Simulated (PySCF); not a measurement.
**BNH3O (SMILES N[B]O) at U-r2SCAN/cc-pVTZ**

What is the vertical ionisation energy of BNH3O at U-r2SCAN/cc-pVTZ? Input form: a Python script.

The calculation is run with PySCF 2.14.0.

## (1) The system as given

BNH3O: 6 atoms, total charge 0, spin state doublet. As SMILES, `N[B]O`. Geometry: relaxed at PBE0-D4/def2-TZVP. This is one conformer, not always the lowest.

Bond lengths: N1–B2 1.390 Å, B2–O3 1.359 Å, N1–H4 1.002 Å, N1–H5 1.010 Å, O3–H6 0.958 Å. Angles: N1–B2–O3 122.6°, B2–N1–H4 122.8°, B2–N1–H5 122.6°, B2–O3–H6 113.3°, H4–N1–H5 114.6°.

## (2) A single-point energy at U-r2SCAN/cc-pVTZ

run.py reads:

```python
from pyscf import gto, dft

mol = gto.M(
    atom=[
    ('N', (-0.781300, 0.184600, -0.560400)),
    ('B', (0.032600, -0.490400, 0.341500)),
    ('O', (1.270200, -0.047100, 0.684600)),
    ('H', (-1.694900, -0.139800, -0.815500)),
    ('H', (-0.498900, 1.042700, -1.012000)),
    ('H', (1.714300, -0.614000, 1.315700)),
],
    max_memory=1860,
    verbose=4,
    basis='cc-pvtz',
    spin=1,
    charge=0,
)

ks = dft.UKS(mol, xc='r2scan')
ks.grids.level = 3
ks.conv_tol = 1e-10
ks.kernel()
if not ks.converged:
    ks = ks.newton().run(ks.mo_coeff, ks.mo_occ)

etot = ks.e_tot
print('E = %.10f Eh' % etot)
```

The run is started by

```sh
$ OMP_NUM_THREADS=1 python run.py
```

The log of the run:

```text
PySCF version 2.14.0

[INPUT] num. atoms = 6
[INPUT] num. electrons = 23
[INPUT] charge = 0
[INPUT] spin (= nelec alpha-beta = 2S) = 1
[INPUT] symmetry False subgroup None
[INPUT] Mole.unit = angstrom
[INPUT] Symbol           X                Y                Z      unit          X                Y                Z       unit  Magmom
[INPUT]  1 N     -0.781300000000   0.184600000000  -0.560400000000 AA   -1.476443021123   0.348843442595  -1.059002520206 Bohr   0.0
[INPUT]  2 B      0.032600000000  -0.490400000000   0.341500000000 AA    0.061605071661  -0.926721691487   0.645341471539 Bohr   0.0
[INPUT]  3 O      1.270200000000  -0.047100000000   0.684600000000 AA    2.400330123423  -0.089006100467   1.293706504877 Bohr   0.0
[INPUT]  4 H     -1.694900000000  -0.139800000000  -0.815500000000 AA   -3.202896808525  -0.264183712214  -1.541071654583 Bohr   0.0
[INPUT]  5 H     -0.498900000000   1.042700000000  -1.012000000000 AA   -0.942784363546   1.970417430084  -1.912402838060 Bohr   0.0
[INPUT]  6 H      1.714300000000  -0.614000000000   1.315700000000 AA    3.239557495342  -1.160291840483   2.486312662090 Bohr   0.0

nuclear repulsion = 61.4384600837431
number of shells = 45
number of NR pGTOs = 174
number of NR cGTOs = 132
basis = cc-pvtz
ecp = {}

******** <class 'pyscf.dft.uks.UKS'> ********
method = UKS
initial guess = minao
damping factor = 0
level_shift factor = 0
DIIS = <class 'pyscf.scf.diis.CDIIS'>
diis_start_cycle = 1
diis_space = 8
diis_damp = 0
SCF conv_tol = 1e-10
SCF conv_tol_grad = None
SCF max_cycles = 50
direct_scf = True
direct_scf_tol = 1e-13
number electrons alpha = 12  beta = 11
XC library pyscf.dft.libxc version 7.0.0
    S. Lehtola, C. Steigemann, M. J.T. Oliveira, and M. A.L. Marques.,  SoftwareX 7, 1–5 (2018)
XC functionals = r2scan
    J. W. Furness, A. D. Kaplan, J. Ning, J. P. Perdew, and J. Sun.,  J. Phys. Chem. Lett. 11, 8208-8215 (2020)
    J. W. Furness, A. D. Kaplan, J. Ning, J. P. Perdew, and J. Sun.,  J. Phys. Chem. Lett. 11, 9248-9248 (2020)
    J. W. Furness, A. D. Kaplan, J. Ning, J. P. Perdew, and J. Sun.,  J. Phys. Chem. Lett. 11, 8208-8215 (2020)
    J. W. Furness, A. D. Kaplan, J. Ning, J. P. Perdew, and J. Sun.,  J. Phys. Chem. Lett. 11, 9248-9248 (2020)
radial grids:
    Treutler-Ahlrichs [JCP 102, 346 (1995); DOI:10.1063/1.469408] (M4) radial grids

becke partition: Becke, JCP 88, 2547 (1988); DOI:10.1063/1.454033
pruning grids: <function nwchem_prune>
grids dens level: 3
symmetrized grids: False
atomic radii adjust function: <function treutler_atomic_radii_adjust>
small_rho_cutoff = 0
Set gradient conv threshold to 1e-05
tot grids = 71456
init E= -156.845568280689
[... the frontier-level lines of each cycle are left out ...]


cycle= 1 E= -156.518643343552  delta_E= 0.327  |g|= 0.554  |ddm|= 1.26
cycle= 2 E= -156.260256130787  delta_E= 0.258  |g|= 0.988  |ddm|= 0.816
cycle= 3 E= -156.625321193054  delta_E= -0.365  |g|= 0.122  |ddm|= 0.568
cycle= 4 E= -156.630930430097  delta_E= -0.00561  |g|= 0.0471  |ddm|= 0.097
cycle= 5 E= -156.631694593863  delta_E= -0.000764  |g|= 0.0159  |ddm|= 0.0318
cycle= 6 E= -156.631819910463  delta_E= -0.000125  |g|= 0.0028  |ddm|= 0.0131
cycle= 7 E= -156.631824013103  delta_E= -4.1e-06  |g|= 0.000526  |ddm|= 0.00369
cycle= 8 E= -156.63182420689  delta_E= -1.94e-07  |g|= 0.000184  |ddm|= 0.000689
cycle= 9 E= -156.631824238827  delta_E= -3.19e-08  |g|= 4.86e-05  |ddm|= 0.000276
cycle= 10 E= -156.631824242167  delta_E= -3.34e-09  |g|= 1.69e-05  |ddm|= 8.69e-05
cycle= 11 E= -156.631824242383  delta_E= -2.16e-10  |g|= 3.48e-06  |ddm|= 2.15e-05
cycle= 12 E= -156.631824242394  delta_E= -1.07e-11  |g|= 9.77e-07  |ddm|= 5.76e-06
Extra cycle  E= -156.631824242395  delta_E= -5.68e-13  |g|= 1.33e-06  |ddm|= 1.63e-06
converged SCF energy = -156.631824242395  <S^2> = 0.75390457  2S+1 = 2.0039008
E = -156.6318242424 Eh
```

It took 31 s on 1 thread of AMD EPYC 7R43 (Zen 3), shared host; peak memory 0.82 GiB.

## (3) The singlet cation

job.py reads:

```python
from pyscf import gto, dft

mol = gto.M(
    atom=[
    ('N', (-0.781300, 0.184600, -0.560400)),
    ('B', (0.032600, -0.490400, 0.341500)),
    ('O', (1.270200, -0.047100, 0.684600)),
    ('H', (-1.694900, -0.139800, -0.815500)),
    ('H', (-0.498900, 1.042700, -1.012000)),
    ('H', (1.714300, -0.614000, 1.315700)),
],
    basis='cc-pvtz',
    verbose=3,
    max_memory=1860,
    charge=1,
)

mf = dft.RKS(mol)
mf.xc = 'r2scan'
mf.conv_tol = 1e-10
mf.grids.level = 3
mf.kernel()
if not mf.converged:
    mf = mf.newton().run(mf.mo_coeff, mf.mo_occ)

energy = mf.e_tot
print(f'total energy: {energy:.8f} hartree')
```

The run is started by

```sh
$ OMP_NUM_THREADS=1 python job.py
```

The log of the run:

```text
converged SCF energy = -156.334346333221
total energy: -156.33434633 hartree
```

It took 17 s on 1 thread of AMD EPYC 7R43 (Zen 3), shared host; peak memory 0.81 GiB.

## (4) Summary of results

Level: U-r2SCAN/cc-pVTZ.

| quantity | value |
| --- | --- |
| doublet BNH3O: total energy | -156.63182 Eh |
| doublet BNH3O: dipole moment | 0.49 D |
| doublet BNH3O: HOMO energy (highest over α and β) | -4.43 eV |
| doublet BNH3O: LUMO energy (lowest over α and β) | -1.11 eV |
| doublet BNH3O: ⟨S²⟩ | 0.754 |
| singlet cation: total energy | -156.33435 Eh |
| singlet cation: HOMO energy | -13.92 eV |
| singlet cation: LUMO energy | -11.07 eV |
| singlet cation: HOMO–LUMO gap | 2.85 eV |
| vertical ionisation energy (to the singlet cation) | 8.095 eV |

In words: The vertical ionisation energy comes to 8.09 eV (781 kJ/mol). Only the singlet of the ionised species was computed; a triplet could lie lower.
